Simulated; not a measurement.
Mg₂Sn:
```
Mg2Sn
1.0
    0.00000     3.40824     3.40824
    3.40824     0.00000     3.40824
    3.40824     3.40824     0.00000
Mg Sn
2 1
Direct
  0.25000   0.25000   0.25000
  0.75000   0.75000   0.75000
  0.00000   0.00000   0.00000
```

Relaxed with PBE. Special points in fractions of this cell's reciprocal vectors: Γ (0.000, 0.000, 0.000); X (0.500, 0.000, 0.500); U (0.625, 0.250, 0.625); K (0.375, 0.375, 0.750); L (0.500, 0.500, 0.500); W (0.500, 0.250, 0.750).

Problem. List the band energies nearest the Fermi level at these points for PBE (plane waves, PAW).

Solution. In eV from the Fermi level; about four levels below and three above (degenerate sets whole), none deeper than 8.9 eV; points with the same levels are listed once.

```
k                    below           above
-  -----------------------  --------------
Γ                        –  0.05 0.05 0.05
X  -4.48 -2.01 -2.01 -0.14  0.23 7.15 7.15
U  -7.26 -4.08 -3.43 -1.70  0.41 2.61 5.27
L  -7.72 -4.68 -0.77 -0.77  0.62 2.25 2.25
W  -7.20 -3.68 -3.68 -2.59  2.69 2.95 2.95
```

Space group Fm-3m (fluorite or antifluorite type). The cell was relaxed with PBE under the symmetry of its start; of distortions, only those at the zone centre were tested. The measured gap is 0.36 eV (indirect, Γ–X; temperature not stated; as given in Byungki Ryu, Sungjin Park, Eun-Ae Choi et al., Journal of the Korean Physical Society (2019), arXiv:1905.06140), which this level misses. Scalar-relativistic: spin–orbit coupling is off unless named, which matters more the heavier the elements.

Potentials: the later of the program's two PAW sets.
